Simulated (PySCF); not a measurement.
# U-wB97X-V/cc-pwCVDZ (max memory mb 1860, nlc grid 1) run of B2 (SMILES B#B)

Aim: the vertical ionisation energy of B2 at U-wB97X-V/cc-pwCVDZ (max memory mb 1860, nlc grid 1), from 2 runs. The job is set up through a Python script.

The calculation is run with PySCF 2.14.0.

**1. The system as given**

The species is B2 (2 atoms), meant as a triplet with charge 0. As SMILES, `B#B`. The shape is that of a GFN2-xTB optimisation.

Bond lengths: B1–B2 1.405 Å.

**2. The energy at U-wB97X-V/cc-pwCVDZ (max memory mb 1860, nlc grid 1)**

input.py reads:

```python
from pyscf import gto, dft

molecule = gto.M(
    atom=[
    ('B', (0.000000, 0.000000, 0.000000)),
    ('B', (0.000000, 0.000000, 1.405120)),
],
    charge=0,
    spin=2,
    verbose=4,
    max_memory=1860,
    basis='cc-pwcvdz',
)

calc0 = dft.UKS(molecule)
calc0.xc = 'wb97x-v'
calc0.nlcgrids.level = 1
calc0.grids.level = 4
calc0.conv_tol = 1e-10
calc0.kernel()
if not calc0.converged:
    calc0 = calc0.newton().run(calc0.mo_coeff, calc0.mo_occ)

e_final = calc0.e_tot
print('E = %.10f Eh' % e_final)
```

Launch:

```sh
$ OMP_NUM_THREADS=1 python input.py
```

The program printed:

```text
PySCF version 2.14.0

[INPUT] num. atoms = 2
[INPUT] num. electrons = 10
[INPUT] charge = 0
[INPUT] spin (= nelec alpha-beta = 2S) = 2
[INPUT] symmetry False subgroup None
[INPUT] Mole.unit = angstrom
[INPUT] Symbol           X                Y                Z      unit          X                Y                Z       unit  Magmom
[INPUT]  1 B      0.000000000000   0.000000000000   0.000000000000 AA    0.000000000000   0.000000000000   0.000000000000 Bohr   0.0
[INPUT]  2 B      0.000000000000   0.000000000000   1.405120000000 AA    0.000000000000   0.000000000000   2.655291972149 Bohr   0.0

nuclear repulsion = 9.41516046529834
number of shells = 10
number of NR pGTOs = 60
number of NR cGTOs = 36
basis = cc-pwcvdz
ecp = {}

******** <class 'pyscf.dft.uks.UKS'> ********
method = UKS
initial guess = minao
damping factor = 0
level_shift factor = 0
DIIS = <class 'pyscf.scf.diis.CDIIS'>
diis_start_cycle = 1
diis_space = 8
diis_damp = 0
SCF conv_tol = 1e-10
SCF conv_tol_grad = None
SCF max_cycles = 50
direct_scf = True
direct_scf_tol = 1e-13
number electrons alpha = 6  beta = 4
XC library pyscf.dft.libxc version 7.0.0
    S. Lehtola, C. Steigemann, M. J.T. Oliveira, and M. A.L. Marques.,  SoftwareX 7, 1–5 (2018)
XC functionals = wb97x-v
    N. Mardirossian and M. Head-Gordon.,  Phys. Chem. Chem. Phys. 16, 9904-9924 (2014)
radial grids:
    Treutler-Ahlrichs [JCP 102, 346 (1995); DOI:10.1063/1.469408] (M4) radial grids

becke partition: Becke, JCP 88, 2547 (1988); DOI:10.1063/1.454033
pruning grids: <function nwchem_prune>
grids dens level: 4
symmetrized grids: False
atomic radii adjust function: <function treutler_atomic_radii_adjust>
** Following is NLC and NLC Grids **
NLC functional = wb97x-v
radial grids:
    Treutler-Ahlrichs [JCP 102, 346 (1995); DOI:10.1063/1.469408] (M4) radial grids

becke partition: Becke, JCP 88, 2547 (1988); DOI:10.1063/1.454033
pruning grids: <function nwchem_prune>
grids dens level: 1
symmetrized grids: False
atomic radii adjust function: <function treutler_atomic_radii_adjust>
small_rho_cutoff = 0
Set gradient conv threshold to 1e-05
tot grids = 56208
tot grids = 10360
init E= -49.5969145486914
[... the frontier-level lines of each cycle are left out ...]


cycle= 1 E= -49.3364204475858  delta_E= 0.26  |g|= 0.109  |ddm|= 1.65
cycle= 2 E= -49.3516331455145  delta_E= -0.0152  |g|= 0.0438  |ddm|=  0.4
cycle= 3 E= -49.3527204120768  delta_E= -0.00109  |g|= 0.01  |ddm|= 0.137
cycle= 4 E= -49.3528967905725  delta_E= -0.000176  |g|= 0.00166  |ddm|= 0.0655
cycle= 5 E= -49.3529031696431  delta_E= -6.38e-06  |g|= 0.000412  |ddm|= 0.0184
cycle= 6 E= -49.3529036563786  delta_E= -4.87e-07  |g|= 0.000144  |ddm|= 0.00452
cycle= 7 E= -49.3529037257679  delta_E= -6.94e-08  |g|= 2.92e-05  |ddm|= 0.000972
cycle= 8 E= -49.352903728259  delta_E= -2.49e-09  |g|= 3.16e-06  |ddm|= 0.000381
cycle= 9 E= -49.3529037282817  delta_E= -2.26e-11  |g|= 6.13e-07  |ddm|= 3.2e-05
Extra cycle  E= -49.3529037282823  delta_E= -6.54e-13  |g|= 2.29e-07  |ddm|= 5.95e-06
converged SCF energy = -49.3529037282823  <S^2> = 2.0027999  2S+1 = 3.001866
E = -49.3529037283 Eh
```

Run time: 5.4 s. Hardware: 1 thread of Arm Neoverse V2, shared host; peak memory 0.21 GiB.

**3. The doublet cation, same level**

run.py reads:

```python
from pyscf import gto, dft

mol = gto.M(
    atom=[
    ('B', (0.000000, 0.000000, 0.000000)),
    ('B', (0.000000, 0.000000, 1.405120)),
],
    basis='cc-pwcvdz',
    max_memory=1860,
    charge=1,
    spin=1,
    verbose=3,
)

mf = dft.UKS(mol)
mf.xc = 'wb97x-v'
mf.conv_tol = 1e-10
mf.nlcgrids.level = 1
mf.grids.level = 4
mf.kernel()
if not mf.converged:
    mf = mf.newton().run(mf.mo_coeff, mf.mo_occ)

e_tot = mf.e_tot
print(f'total energy: {e_tot:.8f} hartree')
```

Launch:

```sh
$ OMP_NUM_THREADS=1 python run.py
```

The program printed:

```text
WARN: HOMO -0.162327470169127 >= LUMO -0.162327470169126

converged SCF energy = -48.9705335334374  <S^2> = 0.75151471  2S+1 = 2.0015141
total energy: -48.97053353 hartree
```

It took 5.4 s on 1 thread of Arm Neoverse V2, shared host; peak memory 0.21 GiB.

**4. Outcome**

Level: U-wB97X-V/cc-pwCVDZ (max memory mb 1860, nlc grid 1).

| quantity | value |
| --- | --- |
| triplet B2: total energy | -49.35290 Eh |
| triplet B2: dipole moment | 0.00 D |
| triplet B2: HOMO energy (highest over α and β) | -9.06 eV |
| triplet B2: LUMO energy (lowest over α and β) | -2.30 eV |
| triplet B2: ⟨S²⟩ | 2.003 |
| doublet cation: total energy | -48.97053 Eh |
| doublet cation: HOMO energy (highest over α and β) | -17.33 eV |
| doublet cation: LUMO energy (lowest over α and β) | -10.81 eV |
| doublet cation: ⟨S²⟩ | 0.752 |
| vertical ionisation energy (to the doublet cation) | 10.405 eV |

In words: Removing an electron at fixed nuclei costs 10.40 eV (1004 kJ/mol).
